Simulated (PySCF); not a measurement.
**[CF3]− (SMILES F[C-](F)F) at M06-2X/STO-3G**

Aim: the vertical singlet–triplet gap of [CF3]− at M06-2X/STO-3G, from 2 runs. 

Program for the calculation: PySCF 2.14.0.

19 further runs of the same task are left out: 7 that didn't finish, 12 set aside as unsound or not needed.

## (1) The molecule

[CF3]− has 4 atoms, charge -1, and is taken as a singlet. SMILES: `F[C-](F)F`. The coordinates come from a PBE0-D4/def2-TZVPD relaxation.

Bond lengths: F1–C2 1.420 Å, C2–F3 1.420 Å, C2–F4 1.420 Å. Angles: F1–C2–F3 100.0°, F1–C2–F4 100.0°, F3–C2–F4 100.0°.

## (2) The energy at M06-2X/STO-3G

Contents of job.py:

```python
# F[C-](F)F
from pyscf import gto, dft

mol = gto.Mole()
mol.atom = '''
F     -1.222100     0.038800     0.331900
C     -0.066700    -0.100500    -0.481500
F      0.670200    -1.034400     0.293700
F      0.618700     1.096100    -0.144200
'''
mol.charge = -1
mol.max_memory = 1860
mol.verbose = 4
mol.basis = 'sto-3g'
mol.spin = 0
mol.build()

calc0 = dft.RKS(mol, xc='m06-2x')
calc0.conv_tol = 1e-10
calc0.grids.level = 5
calc0.kernel()
if not calc0.converged:
    calc0 = calc0.newton().run(calc0.mo_coeff, calc0.mo_occ)

e_tot = calc0.e_tot
print(f'total energy: {e_tot:.8f} hartree')
```

Command:

```sh
$ OMP_NUM_THREADS=1 python job.py
```

Output:

```text
PySCF version 2.14.0

[INPUT] num. atoms = 4
[INPUT] num. electrons = 34
[INPUT] charge = -1
[INPUT] spin (= nelec alpha-beta = 2S) = 0
[INPUT] symmetry False subgroup None
[INPUT] Mole.unit = angstrom
[INPUT] Symbol           X                Y                Z      unit          X                Y                Z       unit  Magmom
[INPUT]  1 F     -1.222100000000   0.038800000000   0.331900000000 AA   -2.309434296831   0.073321373633   0.627200100743 Bohr   0.0
[INPUT]  2 C     -0.066700000000  -0.100500000000  -0.481500000000 AA   -0.126044732508  -0.189917475519  -0.909903128978 Bohr   0.0
[INPUT]  3 F      0.670200000000  -1.034400000000   0.293700000000 AA    1.266494448684  -1.954732703250   0.555012562785 Bohr   0.0
[INPUT]  4 F      0.618700000000   1.096100000000  -0.144200000000 AA    1.169173553268   2.071328805136  -0.272498507162 Bohr   0.0

nuclear repulsion = 119.483227654824
number of shells = 12
number of NR pGTOs = 60
number of NR cGTOs = 20
basis = sto-3g
ecp = {}

******** <class 'pyscf.dft.rks.RKS'> ********
method = RKS
initial guess = minao
damping factor = 0
level_shift factor = 0
DIIS = <class 'pyscf.scf.diis.CDIIS'>
diis_start_cycle = 1
diis_space = 8
diis_damp = 0
SCF conv_tol = 1e-10
SCF conv_tol_grad = None
SCF max_cycles = 50
direct_scf = True
direct_scf_tol = 1e-13
XC library pyscf.dft.libxc version 7.0.0
    S. Lehtola, C. Steigemann, M. J.T. Oliveira, and M. A.L. Marques.,  SoftwareX 7, 1–5 (2018)
XC functionals = m06-2x
    Y. Zhao and D. G. Truhlar.,  Theor. Chem. Acc. 120, 215 (2008)
    Y. Zhao and D. G. Truhlar.,  Theor. Chem. Acc. 120, 215 (2008)
radial grids:
    Treutler-Ahlrichs [JCP 102, 346 (1995); DOI:10.1063/1.469408] (M4) radial grids

becke partition: Becke, JCP 88, 2547 (1988); DOI:10.1063/1.454033
pruning grids: <function nwchem_prune>
grids dens level: 5
symmetrized grids: False
atomic radii adjust function: <function treutler_atomic_radii_adjust>
small_rho_cutoff = 0
Set gradient conv threshold to 1e-05
Initial guess from minao.
tot grids = 174616
init E= -332.827070459434
  HOMO = -0.213180946513508  LUMO = 0.221730753921587  gap/eV = 11.83455
cycle= 1 E= -332.519466225414  delta_E= 0.308  |g|= 0.535  |ddm|= 2.54
  HOMO = 0.188372514457791  LUMO = 0.698749461771709  gap/eV = 13.88806
cycle= 2 E= -332.583150730989  delta_E= -0.0637  |g|= 0.368  |ddm|= 1.14
  HOMO = 0.226851855318039  LUMO = 0.772926100904777  gap/eV = 14.85944
cycle= 3 E= -332.624961969499  delta_E= -0.0418  |g|= 0.0121  |ddm|= 0.412
  HOMO = 0.226447728456236  LUMO = 0.774760121449482  gap/eV = 14.92034
cycle= 4 E= -332.625103801288  delta_E= -0.000142  |g|= 0.00171  |ddm|= 0.0493
  HOMO = 0.22677093963409  LUMO = 0.774845797464043  gap/eV = 14.91388
cycle= 5 E= -332.625106758162  delta_E= -2.96e-06  |g|= 5.1e-05  |ddm|= 0.00825
  HOMO = 0.226765795275746  LUMO = 0.77484250234007  gap/eV = 14.91393
cycle= 6 E= -332.625106760443  delta_E= -2.28e-09  |g|= 1.14e-05  |ddm|= 0.000183
  HOMO = 0.226766706064095  LUMO = 0.774841377114058  gap/eV = 14.91387
cycle= 7 E= -332.625106760549  delta_E= -1.06e-10  |g|= 3.41e-06  |ddm|= 4.02e-05
  HOMO = 0.226766868240322  LUMO = 0.774841866747273  gap/eV = 14.91388
cycle= 8 E= -332.625106760554  delta_E= -5.57e-12  |g|= 2.7e-07  |ddm|= 6.65e-06
  HOMO = 0.226766919465188  LUMO = 0.774841924511915  gap/eV = 14.91388
Extra cycle  E= -332.625106760554  delta_E= 2.27e-13  |g|= 1.11e-07  |ddm|= 6.14e-07
converged SCF energy = -332.625106760554
total energy: -332.62510676 hartree
```

Wall time 3.6 s (1 thread of Intel Xeon Platinum 8488C (Sapphire Rapids), shared host); peak memory 0.21 GiB.

## (3) The triplet

Contents of job.py:

```python
from pyscf import gto, dft

mol = gto.Mole()
mol.atom = '''
F     -1.222100     0.038800     0.331900
C     -0.066700    -0.100500    -0.481500
F      0.670200    -1.034400     0.293700
F      0.618700     1.096100    -0.144200
'''
mol.max_memory = 1860
mol.charge = -1
mol.verbose = 3
mol.spin = 2
mol.basis = 'sto-3g'
mol.build()

mf = dft.UKS(mol, xc='m06-2x')
mf.conv_tol = 1e-10
mf.grids.level = 5
mf.kernel()
if not mf.converged:
    mf = mf.newton().run(mf.mo_coeff, mf.mo_occ)

energy = mf.e_tot
print(f'total energy: {energy:.8f} hartree')
```

Command:

```sh
$ OMP_NUM_THREADS=1 python job.py
```

Output:

```text
WARN: HOMO 0.22173075392159 >= LUMO -0.213180946513508

WARN: HOMO 0.48733466736394 >= LUMO 0.414430511747004

WARN: HOMO 0.541587910534465 >= LUMO 0.470557061505895

WARN: HOMO 0.541305405389753 >= LUMO 0.471810522028111

WARN: HOMO 0.54121819277521 >= LUMO 0.472538812916987

WARN: HOMO 0.54100085340519 >= LUMO 0.472616247447773

WARN: HOMO 0.540945589006778 >= LUMO 0.472612674406711

WARN: HOMO 0.540950237500636 >= LUMO 0.472611057033272

WARN: HOMO 0.540936371644705 >= LUMO 0.472606783513573

WARN: HOMO 0.540934995615465 >= LUMO 0.472609126041796

WARN: HOMO 0.540935212441933 >= LUMO 0.472605983224016

WARN: HOMO 0.540774155178666 >= LUMO 0.472609804309506

WARN: HOMO 0.54072234983424 >= LUMO 0.472595341629336

WARN: HOMO 0.541150431779878 >= LUMO 0.472588539902682

WARN: HOMO 0.540576831611624 >= LUMO 0.472602573145086

WARN: HOMO 0.540970972113323 >= LUMO 0.472586616314769

WARN: HOMO 0.541041695635051 >= LUMO 0.472585392455796

WARN: HOMO 0.54099954643419 >= LUMO 0.472587254862556

WARN: HOMO 0.541018120952887 >= LUMO 0.472586575893931

WARN: HOMO 0.541016514774149 >= LUMO 0.472586606217429

converged SCF energy = -332.315112163544  <S^2> = 2.0038081  2S+1 = 3.0025376
total energy: -332.31511216 hartree
```

Run time: 13 s. Hardware: 1 thread of Intel Xeon Platinum 8488C (Sapphire Rapids), shared host; peak memory 0.22 GiB.

## (4) What came out

Level: M06-2X/STO-3G.

| quantity | value |
| --- | --- |
| singlet: total energy | -332.62511 Eh |
| singlet: HOMO energy | 6.17 eV |
| singlet: LUMO energy | 21.08 eV |
| singlet: HOMO–LUMO gap (to an unbound level, set by the basis) | 14.91 eV |
| triplet: total energy | -332.31511 Eh |
| triplet: HOMO energy (highest over α and β) | 14.72 eV |
| triplet: ⟨S²⟩ | 2.004 |
| vertical energy of the triplet above the singlet | 8.435 eV |

At this shape the triplet lies 8.44 eV (814 kJ/mol) above the singlet. For an anion a state so high probably lies above electron detachment. In a minimal basis such a difference can be off by several eV, whatever the method. The HOMO (singlet) lies at positive energy, 6.17 eV; only total energies tell whether the electron is bound. Mulliken charges (triplet) run from -0.29 on F1 to -0.15 on C2. The HOMO (triplet) lies at positive energy, 14.72 eV; only total energies tell whether the electron is bound.
